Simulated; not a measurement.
# BH₄ (doublet): wB97M-V, B2PLYP, RPA-PBE over a scan of the distance H1–H2 along a hydrogen transfer, cc-pVDZ, part 2 of 3

Gaussian basis; cc-pVDZ, all electrons in the functionals, frozen cores in the correlation of double hybrids and RPA. Earlier steps stand in the parts before.

### Step 8. wB97M-V, 1.149 Å

in.yaml reads:

```yaml
crystal:
  periodic: [false, false, false]
  atoms:
    - {symbol: H, position_ang: [-2.291207, 0.000000, 0.000000]}
    - {symbol: H, position_ang: [-1.142207, 0.000000, 0.000000]}
    - {symbol: B, position_ang: [0.189793, 0.000000, 0.000000]}
    - {symbol: H, position_ang: [0.698866, 0.000000, 1.077008]}
    - {symbol: H, position_ang: [0.698866, 0.000000, -1.077008]}
basis:
  gaussian: {orbitals: cc-pVDZ}
magnetization: {spin_polarized: true, initial_magnetization: 1}
hamiltonian: {xc: {name: wB97M-V}}
output: {forces: true, orbitals: {seedname: orbitals}}
```

Command:

```sh
$ dft run in.yaml --threads 1 --pin off --events-out ev --progress --plain --max-ram 4096MiB --backend cpu
```

Log:

```text
Functional definition: wB97M-V
  name "wB97M-V"
  cite "Mardirossian & Head-Gordon, J. Chem. Phys. 144, 214110 (2016) doi:10.1063/1.4952647"
  cite "Becke, J. Chem. Phys. 107, 8554 (1997) doi:10.1063/1.475007"
  cite "Vydrov & Van Voorhis, J. Chem. Phys. 133, 244103 (2010) doi:10.1063/1.3521275"
  # Of w^i u^j: cxij and so on, Table III.
  parameter omega = 0.3/bohr
  parameter cx = 0.15
  parameter cx01 = 1.007
  parameter cx10 = 0.259
  parameter css00 = 0.443
  parameter css04 = -1.437
  parameter css10 = -4.535
  parameter css20 = -3.390
  parameter css43 = 4.278
  parameter cos00 = 1.000
  parameter cos10 = 1.358
  parameter cos20 = 2.924
  parameter cos21 = -8.812
  parameter cos60 = -1.390
  parameter cos61 = 9.142
  parameter b = 6.0
  parameter c = 0.01
  gx(w, u) = 1 - cx + cx01*u + cx10*w
  gss(w, u) = css00 + css04*u^4 + css10*w + css20*w^2 + css43*w^4*u^3
  gos(w, u) = cos00 + cos10*w + (cos20 + cos21*u)*w^2 + (cos60 + cos61*u)*w^6
  exchange = spin_sum(e_x_unif_sr(omega)*gx(b97_w, b97_u_x)) + cx*exact_x_sr(omega) + exact_x_lr(omega)
  correlation = spin_sum(e_c_pw_mod_same_spin*gss(b97_w, b97_u_same))
      + integral(e_c_pw_mod_opposite_spin*gos(b97_w_opposite, b97_u_opposite)) + vv10(b, c)
303 factors; integrals over basis functions are off by at most 1.4e-3 eV
126 factors; integrals over basis functions are off by at most 1.6e-5 eV
mean field evaluation 1: about -735.6468 eV, gradient 4.6e0 eV
mean field evaluation 2: about -735.8921 eV, gradient 1.4e0 eV
mean field evaluation 4: about -735.9439 eV, gradient 1.6e-1 eV
mean field evaluation 8: about -735.9463 eV, gradient 1.3e-2 eV
mean field -735.94629135 eV, -27.0455273647 hartree, gradient 2.1e-5 eV, S^2 0.753647; 0 other end points of the search recorded, 0 dependent functions left out
the calculation of the forces begins
reference -735.94632381 eV, -27.0455285575 hartree; 5, 4 occupied and 29, 30 virtual orbitals, 303 factors
Total energy: -735.94632381 eV, -27.0455285575 hartree
Atom 0 at    -2.291207     0.000000     0.000000 Å, force    -0.304135    -0.000000    -0.000000 eV/Å
Atom 1 at    -1.142207     0.000000     0.000000 Å, force     0.782939    -0.000000     0.000000 eV/Å
Atom 2 at     0.189793     0.000000     0.000000 Å, force    -1.083067    -0.000000    -0.000000 eV/Å
Atom 3 at     0.698866     0.000000     1.077008 Å, force     0.302132     0.000000     0.045747 eV/Å
Atom 4 at     0.698866     0.000000    -1.077008 Å, force     0.302132    -0.000000    -0.045747 eV/Å
Dipole moment:     0.206619     0.000000    -0.000000 e Å
```

Run time: 1.7 s. Hardware: 1 thread of AMD EPYC 7R13, shared host.

From the report: ⟨S²⟩ of the determinant 0.754 (pure doublet: 0.75).

From 0.745 Å: -0.152 eV.

### Step 9. wB97M-V, 1.230 Å

in.yaml reads:

```yaml
crystal:
  periodic: [false, false, false]
  atoms:
    - {symbol: H, position_ang: [-2.296708, 0.000000, 0.000000]}
    - {symbol: H, position_ang: [-1.066708, 0.000000, 0.000000]}
    - {symbol: B, position_ang: [0.184292, 0.000000, 0.000000]}
    - {symbol: H, position_ang: [0.693365, 0.000000, 1.077008]}
    - {symbol: H, position_ang: [0.693365, 0.000000, -1.077008]}
basis:
  gaussian: {orbitals: cc-pVDZ}
magnetization: {spin_polarized: true, initial_magnetization: 1}
hamiltonian: {xc: {name: wB97M-V}}
output: {forces: true, orbitals: {seedname: orbitals}}
```

Launched as before.

Log:

```text
Functional definition: wB97M-V
  name "wB97M-V"
  cite "Mardirossian & Head-Gordon, J. Chem. Phys. 144, 214110 (2016) doi:10.1063/1.4952647"
  cite "Becke, J. Chem. Phys. 107, 8554 (1997) doi:10.1063/1.475007"
  cite "Vydrov & Van Voorhis, J. Chem. Phys. 133, 244103 (2010) doi:10.1063/1.3521275"
  # Of w^i u^j: cxij and so on, Table III.
  parameter omega = 0.3/bohr
  parameter cx = 0.15
  parameter cx01 = 1.007
  parameter cx10 = 0.259
  parameter css00 = 0.443
  parameter css04 = -1.437
  parameter css10 = -4.535
  parameter css20 = -3.390
  parameter css43 = 4.278
  parameter cos00 = 1.000
  parameter cos10 = 1.358
  parameter cos20 = 2.924
  parameter cos21 = -8.812
  parameter cos60 = -1.390
  parameter cos61 = 9.142
  parameter b = 6.0
  parameter c = 0.01
  gx(w, u) = 1 - cx + cx01*u + cx10*w
  gss(w, u) = css00 + css04*u^4 + css10*w + css20*w^2 + css43*w^4*u^3
  gos(w, u) = cos00 + cos10*w + (cos20 + cos21*u)*w^2 + (cos60 + cos61*u)*w^6
  exchange = spin_sum(e_x_unif_sr(omega)*gx(b97_w, b97_u_x)) + cx*exact_x_sr(omega) + exact_x_lr(omega)
  correlation = spin_sum(e_c_pw_mod_same_spin*gss(b97_w, b97_u_same))
      + integral(e_c_pw_mod_opposite_spin*gos(b97_w_opposite, b97_u_opposite)) + vv10(b, c)
305 factors; integrals over basis functions are off by at most 1.2e-3 eV
126 factors; integrals over basis functions are off by at most 1.7e-5 eV
mean field evaluation 1: about -735.6690 eV, gradient 4.8e0 eV
mean field evaluation 2: about -735.9349 eV, gradient 1.5e0 eV
mean field evaluation 4: about -735.9909 eV, gradient 1.9e-1 eV
mean field evaluation 8: about -735.9932 eV, gradient 1.2e-2 eV
mean field -735.99323153 eV, -27.0472523845 hartree, gradient 1.7e-5 eV, S^2 0.752479; 0 other end points of the search recorded, 0 dependent functions left out
the calculation of the forces begins
reference -735.99326394 eV, -27.0472535758 hartree; 5, 4 occupied and 29, 30 virtual orbitals, 305 factors
Total energy: -735.99326394 eV, -27.0472535758 hartree
Atom 0 at    -2.296708     0.000000     0.000000 Å, force    -0.530728     0.000000     0.000000 eV/Å
Atom 1 at    -1.066708     0.000000     0.000000 Å, force     0.248754     0.000000     0.000000 eV/Å
Atom 2 at     0.184292     0.000000     0.000000 Å, force    -0.439999     0.000000    -0.000000 eV/Å
Atom 3 at     0.693365     0.000000     1.077008 Å, force     0.360987    -0.000000     0.026395 eV/Å
Atom 4 at     0.693365     0.000000    -1.077008 Å, force     0.360987     0.000000    -0.026395 eV/Å
Dipole moment:     0.178950     0.000000    -0.000000 e Å
```

Wall time 1.8 s (1 thread of AMD EPYC 7R13, shared host).

From the report: ⟨S²⟩ of the determinant 0.752 (pure doublet: 0.75).

From 0.745 Å: -0.199 eV.

### Step 10. wB97M-V, 1.311 Å

in.yaml reads:

```yaml
crystal:
  periodic: [false, false, false]
  atoms:
    - {symbol: H, position_ang: [-2.302209, 0.000000, 0.000000]}
    - {symbol: H, position_ang: [-0.991209, 0.000000, 0.000000]}
    - {symbol: B, position_ang: [0.178791, 0.000000, 0.000000]}
    - {symbol: H, position_ang: [0.687865, 0.000000, 1.077008]}
    - {symbol: H, position_ang: [0.687865, 0.000000, -1.077008]}
basis:
  gaussian: {orbitals: cc-pVDZ}
magnetization: {spin_polarized: true, initial_magnetization: 1}
hamiltonian: {xc: {name: wB97M-V}}
output: {orbitals: {seedname: orbitals}}
```

Launched as before.

Log (excerpt; [...] marks lines left out):

```text
Functional definition: wB97M-V
  name "wB97M-V"
  cite "Mardirossian & Head-Gordon, J. Chem. Phys. 144, 214110 (2016) doi:10.1063/1.4952647"
  cite "Becke, J. Chem. Phys. 107, 8554 (1997) doi:10.1063/1.475007"
  cite "Vydrov & Van Voorhis, J. Chem. Phys. 133, 244103 (2010) doi:10.1063/1.3521275"
  # Of w^i u^j: cxij and so on, Table III.
[...]
  gx(w, u) = 1 - cx + cx01*u + cx10*w
[...]
      + integral(e_c_pw_mod_opposite_spin*gos(b97_w_opposite, b97_u_opposite)) + vv10(b, c)
386 factors; their error is unknown
126 factors; integrals over basis functions are off by at most 1.8e-5 eV
[...]
mean field -735.96336731 eV, -27.0461548949 hartree, gradient 8.9e-5 eV, S^2 0.751633; 0 other end points of the search recorded, 0 dependent functions left out
reference -735.96339971 eV, -27.0461560854 hartree; 5, 4 occupied and 29, 30 virtual orbitals, 386 factors
Total energy: -735.96339971 eV, -27.0461560854 hartree
```

Run time: 1.5 s. Hardware: 1 thread of AMD EPYC 7R13, shared host.

From the report: ⟨S²⟩ of the determinant 0.752 (pure doublet: 0.75).

From 0.745 Å: -0.169 eV.

### Step 11. B2PLYP, 0.693 Å

in.yaml reads:

```yaml
crystal:
  periodic: [false, false, false]
  atoms:
    - {symbol: H, position_ang: [-2.260241, 0.000000, 0.000000]}
    - {symbol: H, position_ang: [-1.567241, 0.000000, 0.000000]}
    - {symbol: B, position_ang: [0.220759, 0.000000, 0.000000]}
    - {symbol: H, position_ang: [0.729832, 0.000000, 1.077008]}
    - {symbol: H, position_ang: [0.729832, 0.000000, -1.077008]}
basis:
  gaussian: {orbitals: cc-pVDZ}
magnetization: {spin_polarized: true, initial_magnetization: 1}
hamiltonian: {xc: {name: B2PLYP}}
correlation: {electrons: outside_noble_gas}
```

Same command.

Log (excerpt; [...] marks lines left out):

```text
Functional definition: B2PLYP
  name "B2PLYP"
  cite "Grimme, J. Chem. Phys. 124, 034108 (2006) doi:10.1063/1.2148954"
  cite "Becke, Phys. Rev. A 38, 3098 (1988) doi:10.1103/PhysRevA.38.3098"
  cite "Lee, Yang & Parr, Phys. Rev. B 37, 785 (1988) doi:10.1103/PhysRevB.37.785"
[...]
302 factors; integrals over basis functions are off by at most 1.2e-3 eV
[...]
mean field -734.81510593 eV, -27.0039570673 hartree, gradient 2.0e-6 eV, S^2 0.755488; 2 other end points of the search recorded, 0 dependent functions left out
1 core orbitals not correlated: weight in the atoms' cores, before any rotation towards them, 1.000 or more for the frozen orbitals, at most 0.000 for the correlated occupied ones
reference -734.81522759 eV, -27.0039615383 hartree; 4, 3 occupied and 29, 30 virtual orbitals, 302 factors
second order -3.25266808 eV of doubles, -0.00000000 eV of singles
Total energy: -735.69344797 eV, -27.0362355420 hartree
```

Wall time 0.61 s (1 thread of AMD EPYC 7R13, shared host).

From the report: ⟨S²⟩ of the determinant 0.755 (pure doublet: 0.75).

### Step 12. B2PLYP, 0.745 Å

in.yaml reads:

```yaml
crystal:
  periodic: [false, false, false]
  atoms:
    - {symbol: H, position_ang: [-2.263773, 0.000000, 0.000000]}
    - {symbol: H, position_ang: [-1.518773, 0.000000, 0.000000]}
    - {symbol: B, position_ang: [0.217227, 0.000000, 0.000000]}
    - {symbol: H, position_ang: [0.726300, 0.000000, 1.077008]}
    - {symbol: H, position_ang: [0.726301, 0.000000, -1.077008]}
basis:
  gaussian: {orbitals: cc-pVDZ}
magnetization: {spin_polarized: true, initial_magnetization: 1}
hamiltonian: {xc: {name: B2PLYP}}
correlation: {electrons: outside_noble_gas}
```

The command is unchanged.

Log (excerpt; [...] marks lines left out):

```text
Functional definition: B2PLYP
  name "B2PLYP"
  cite "Grimme, J. Chem. Phys. 124, 034108 (2006) doi:10.1063/1.2148954"
  cite "Becke, Phys. Rev. A 38, 3098 (1988) doi:10.1103/PhysRevA.38.3098"
  cite "Lee, Yang & Parr, Phys. Rev. B 37, 785 (1988) doi:10.1103/PhysRevB.37.785"
[...]
302 factors; integrals over basis functions are off by at most 1.3e-3 eV
[...]
mean field -734.92624111 eV, -27.0080412098 hartree, gradient 5.3e-6 eV, S^2 0.757236; 2 other end points of the search recorded, 0 dependent functions left out
1 core orbitals not correlated: weight in the atoms' cores, before any rotation towards them, 1.000 or more for the frozen orbitals, at most 0.000 for the correlated occupied ones
reference -734.92636541 eV, -27.0080457777 hartree; 4, 3 occupied and 29, 30 virtual orbitals, 302 factors
second order -3.29249925 eV of doubles, -0.00000000 eV of singles
Total energy: -735.81534020 eV, -27.0407149990 hartree
```

Wall time 0.61 s (1 thread of AMD EPYC 7R13, shared host).

From the report: ⟨S²⟩ of the determinant 0.757 (pure doublet: 0.75).

### Step 13. B2PLYP, 0.826 Å

in.yaml reads:

```yaml
crystal:
  periodic: [false, false, false]
  atoms:
    - {symbol: H, position_ang: [-2.269273, 0.000000, 0.000000]}
    - {symbol: H, position_ang: [-1.443273, 0.000000, 0.000000]}
    - {symbol: B, position_ang: [0.211727, 0.000000, 0.000000]}
    - {symbol: H, position_ang: [0.720800, 0.000000, 1.077008]}
    - {symbol: H, position_ang: [0.720800, 0.000000, -1.077008]}
basis:
  gaussian: {orbitals: cc-pVDZ}
magnetization: {spin_polarized: true, initial_magnetization: 1}
hamiltonian: {xc: {name: B2PLYP}}
correlation: {electrons: outside_noble_gas}
```

Same command.

Log (excerpt; [...] marks lines left out):

```text
Functional definition: B2PLYP
  name "B2PLYP"
  cite "Grimme, J. Chem. Phys. 124, 034108 (2006) doi:10.1063/1.2148954"
  cite "Becke, Phys. Rev. A 38, 3098 (1988) doi:10.1103/PhysRevA.38.3098"
  cite "Lee, Yang & Parr, Phys. Rev. B 37, 785 (1988) doi:10.1103/PhysRevB.37.785"
[...]
303 factors; integrals over basis functions are off by at most 1.2e-3 eV
[...]
mean field -734.96010320 eV, -27.0092856187 hartree, gradient 9.6e-6 eV, S^2 0.760955; 2 other end points of the search recorded, 0 dependent functions left out
1 core orbitals not correlated: weight in the atoms' cores, before any rotation towards them, 1.000 or more for the frozen orbitals, at most 0.000 for the correlated occupied ones
reference -734.96023191 eV, -27.0092903488 hartree; 4, 3 occupied and 29, 30 virtual orbitals, 303 factors
second order -3.34692924 eV of doubles, -0.00000000 eV of singles
Total energy: -735.86390281 eV, -27.0424996416 hartree
```

Wall time 0.61 s (1 thread of AMD EPYC 7R13, shared host).

From the report: ⟨S²⟩ of the determinant 0.761 (pure doublet: 0.75).

From 0.745 Å: -0.049 eV.

### Step 14. B2PLYP, 0.907 Å

in.yaml reads:

```yaml
crystal:
  periodic: [false, false, false]
  atoms:
    - {symbol: H, position_ang: [-2.274774, 0.000000, 0.000000]}
    - {symbol: H, position_ang: [-1.367774, 0.000000, 0.000000]}
    - {symbol: B, position_ang: [0.206226, 0.000000, 0.000000]}
    - {symbol: H, position_ang: [0.715299, 0.000000, 1.077008]}
    - {symbol: H, position_ang: [0.715299, 0.000000, -1.077008]}
basis:
  gaussian: {orbitals: cc-pVDZ}
magnetization: {spin_polarized: true, initial_magnetization: 1}
hamiltonian: {xc: {name: B2PLYP}}
correlation: {electrons: outside_noble_gas}
```

The command is unchanged.

Log (excerpt; [...] marks lines left out):

```text
Functional definition: B2PLYP
  name "B2PLYP"
  cite "Grimme, J. Chem. Phys. 124, 034108 (2006) doi:10.1063/1.2148954"
  cite "Becke, Phys. Rev. A 38, 3098 (1988) doi:10.1103/PhysRevA.38.3098"
  cite "Lee, Yang & Parr, Phys. Rev. B 37, 785 (1988) doi:10.1103/PhysRevB.37.785"
[...]
303 factors; integrals over basis functions are off by at most 1.1e-3 eV
[...]
mean field -734.93591435 eV, -27.0083966950 hartree, gradient 1.5e-6 eV, S^2 0.764637; 2 other end points of the search recorded, 0 dependent functions left out
1 core orbitals not correlated: weight in the atoms' cores, before any rotation towards them, 1.000 or more for the frozen orbitals, at most 0.000 for the correlated occupied ones
reference -734.93604658 eV, -27.0084015544 hartree; 4, 3 occupied and 29, 30 virtual orbitals, 303 factors
second order -3.38258303 eV of doubles, -0.00000000 eV of singles
Total energy: -735.84934400 eV, -27.0419646155 hartree
```

Wall time 0.67 s (1 thread of AMD EPYC 7R13, shared host).

From the report: ⟨S²⟩ of the determinant 0.765 (pure doublet: 0.75).

From 0.745 Å: -0.034 eV.

### Step 15. B2PLYP, 0.988 Å

in.yaml reads:

```yaml
crystal:
  periodic: [false, false, false]
  atoms:
    - {symbol: H, position_ang: [-2.280274, 0.000000, 0.000000]}
    - {symbol: H, position_ang: [-1.292274, 0.000000, 0.000000]}
    - {symbol: B, position_ang: [0.200726, 0.000000, 0.000000]}
    - {symbol: H, position_ang: [0.709799, 0.000000, 1.077008]}
    - {symbol: H, position_ang: [0.709799, 0.000000, -1.077008]}
basis:
  gaussian: {orbitals: cc-pVDZ}
magnetization: {spin_polarized: true, initial_magnetization: 1}
hamiltonian: {xc: {name: B2PLYP}}
correlation: {electrons: outside_noble_gas}
```

Launched as before.

Log (excerpt; [...] marks lines left out):

```text
Functional definition: B2PLYP
  name "B2PLYP"
  cite "Grimme, J. Chem. Phys. 124, 034108 (2006) doi:10.1063/1.2148954"
  cite "Becke, Phys. Rev. A 38, 3098 (1988) doi:10.1103/PhysRevA.38.3098"
  cite "Lee, Yang & Parr, Phys. Rev. B 37, 785 (1988) doi:10.1103/PhysRevB.37.785"
[...]
303 factors; integrals over basis functions are off by at most 1.0e-3 eV
[...]
mean field -734.93397533 eV, -27.0083254373 hartree, gradient 1.7e-6 eV, S^2 0.765803; 2 other end points of the search recorded, 0 dependent functions left out
1 core orbitals not correlated: weight in the atoms' cores, before any rotation towards them, 1.000 or more for the frozen orbitals, at most 0.000 for the correlated occupied ones
reference -734.93410934 eV, -27.0083303620 hartree; 4, 3 occupied and 29, 30 virtual orbitals, 303 factors
second order -3.39110906 eV of doubles, -0.00000000 eV of singles
Total energy: -735.84970879 eV, -27.0419780210 hartree
```

Wall time 0.61 s (1 thread of AMD EPYC 7R13, shared host).

From the report: ⟨S²⟩ of the determinant 0.766 (pure doublet: 0.75).

From 0.745 Å: -0.034 eV.

### Step 16. B2PLYP, 1.068 Å

in.yaml reads:

```yaml
crystal:
  periodic: [false, false, false]
  atoms:
    - {symbol: H, position_ang: [-2.285707, 0.000000, 0.000000]}
    - {symbol: H, position_ang: [-1.217707, 0.000000, 0.000000]}
    - {symbol: B, position_ang: [0.195293, 0.000000, 0.000000]}
    - {symbol: H, position_ang: [0.704366, 0.000000, 1.077008]}
    - {symbol: H, position_ang: [0.704366, 0.000000, -1.077008]}
basis:
  gaussian: {orbitals: cc-pVDZ}
magnetization: {spin_polarized: true, initial_magnetization: 1}
hamiltonian: {xc: {name: B2PLYP}}
correlation: {electrons: outside_noble_gas}
```

The command is unchanged.

Log (excerpt; [...] marks lines left out):

```text
Functional definition: B2PLYP
  name "B2PLYP"
  cite "Grimme, J. Chem. Phys. 124, 034108 (2006) doi:10.1063/1.2148954"
  cite "Becke, Phys. Rev. A 38, 3098 (1988) doi:10.1103/PhysRevA.38.3098"
  cite "Lee, Yang & Parr, Phys. Rev. B 37, 785 (1988) doi:10.1103/PhysRevB.37.785"
[...]
303 factors; integrals over basis functions are off by at most 1.2e-3 eV
[...]
mean field -734.98238182 eV, -27.0101043431 hartree, gradient 1.7e-6 eV, S^2 0.763589; 0 other end points of the search recorded, 0 dependent functions left out
1 core orbitals not correlated: weight in the atoms' cores, before any rotation towards them, 1.000 or more for the frozen orbitals, at most 0.000 for the correlated occupied ones
reference -734.98251641 eV, -27.0101092889 hartree; 4, 3 occupied and 29, 30 virtual orbitals, 303 factors
second order -3.37149672 eV of doubles, -0.00000000 eV of singles
Total energy: -735.89282052 eV, -27.0435623481 hartree
```

Run time: 0.55 s. Hardware: 1 thread of AMD EPYC 7R13, shared host.

From the report: ⟨S²⟩ of the determinant 0.764 (pure doublet: 0.75).

From 0.745 Å: -0.077 eV.

### Step 17. B2PLYP, 1.149 Å

in.yaml reads:

```yaml
crystal:
  periodic: [false, false, false]
  atoms:
    - {symbol: H, position_ang: [-2.291207, 0.000000, 0.000000]}
    - {symbol: H, position_ang: [-1.142207, 0.000000, 0.000000]}
    - {symbol: B, position_ang: [0.189793, 0.000000, 0.000000]}
    - {symbol: H, position_ang: [0.698866, 0.000000, 1.077008]}
    - {symbol: H, position_ang: [0.698866, 0.000000, -1.077008]}
basis:
  gaussian: {orbitals: cc-pVDZ}
magnetization: {spin_polarized: true, initial_magnetization: 1}
hamiltonian: {xc: {name: B2PLYP}}
correlation: {electrons: outside_noble_gas}
```

Same command.

Log (excerpt; [...] marks lines left out):

```text
Functional definition: B2PLYP
  name "B2PLYP"
  cite "Grimme, J. Chem. Phys. 124, 034108 (2006) doi:10.1063/1.2148954"
  cite "Becke, Phys. Rev. A 38, 3098 (1988) doi:10.1103/PhysRevA.38.3098"
  cite "Lee, Yang & Parr, Phys. Rev. B 37, 785 (1988) doi:10.1103/PhysRevB.37.785"
[...]
303 factors; integrals over basis functions are off by at most 1.4e-3 eV
[...]
mean field -735.06530574 eV, -27.0131517407 hartree, gradient 1.2e-6 eV, S^2 0.759749; 0 other end points of the search recorded, 0 dependent functions left out
1 core orbitals not correlated: weight in the atoms' cores, before any rotation towards them, 1.000 or more for the frozen orbitals, at most 0.000 for the correlated occupied ones
reference -735.06544058 eV, -27.0131566962 hartree; 4, 3 occupied and 29, 30 virtual orbitals, 303 factors
second order -3.32928596 eV of doubles, -0.00000000 eV of singles
Total energy: -735.96434780 eV, -27.0461909269 hartree
```

It took 0.55 s on 1 thread of AMD EPYC 7R13, shared host.

From the report: ⟨S²⟩ of the determinant 0.760 (pure doublet: 0.75).

From 0.745 Å: -0.149 eV.

### Step 18. B2PLYP, 1.230 Å

in.yaml reads:

```yaml
crystal:
  periodic: [false, false, false]
  atoms:
    - {symbol: H, position_ang: [-2.296708, 0.000000, 0.000000]}
    - {symbol: H, position_ang: [-1.066708, 0.000000, 0.000000]}
    - {symbol: B, position_ang: [0.184292, 0.000000, 0.000000]}
    - {symbol: H, position_ang: [0.693365, 0.000000, 1.077008]}
    - {symbol: H, position_ang: [0.693365, 0.000000, -1.077008]}
basis:
  gaussian: {orbitals: cc-pVDZ}
magnetization: {spin_polarized: true, initial_magnetization: 1}
hamiltonian: {xc: {name: B2PLYP}}
correlation: {electrons: outside_noble_gas}
```

Same command.

Log (excerpt; [...] marks lines left out):

```text
Functional definition: B2PLYP
  name "B2PLYP"
  cite "Grimme, J. Chem. Phys. 124, 034108 (2006) doi:10.1063/1.2148954"
  cite "Becke, Phys. Rev. A 38, 3098 (1988) doi:10.1103/PhysRevA.38.3098"
  cite "Lee, Yang & Parr, Phys. Rev. B 37, 785 (1988) doi:10.1103/PhysRevB.37.785"
[...]
305 factors; integrals over basis functions are off by at most 1.2e-3 eV
[...]
mean field -735.13415169 eV, -27.0156817827 hartree, gradient 7.1e-6 eV, S^2 0.756333; 0 other end points of the search recorded, 0 dependent functions left out
1 core orbitals not correlated: weight in the atoms' cores, before any rotation towards them, 1.000 or more for the frozen orbitals, at most 0.000 for the correlated occupied ones
reference -735.13428684 eV, -27.0156867495 hartree; 4, 3 occupied and 29, 30 virtual orbitals, 305 factors
second order -3.27512271 eV of doubles, -0.00000000 eV of singles
Total energy: -736.01856997 eV, -27.0481835552 hartree
```

Wall time 0.52 s (1 thread of AMD EPYC 7R13, shared host).

From the report: ⟨S²⟩ of the determinant 0.756 (pure doublet: 0.75).

From 0.745 Å: -0.203 eV.

(Part 2 of 3 ends here.)
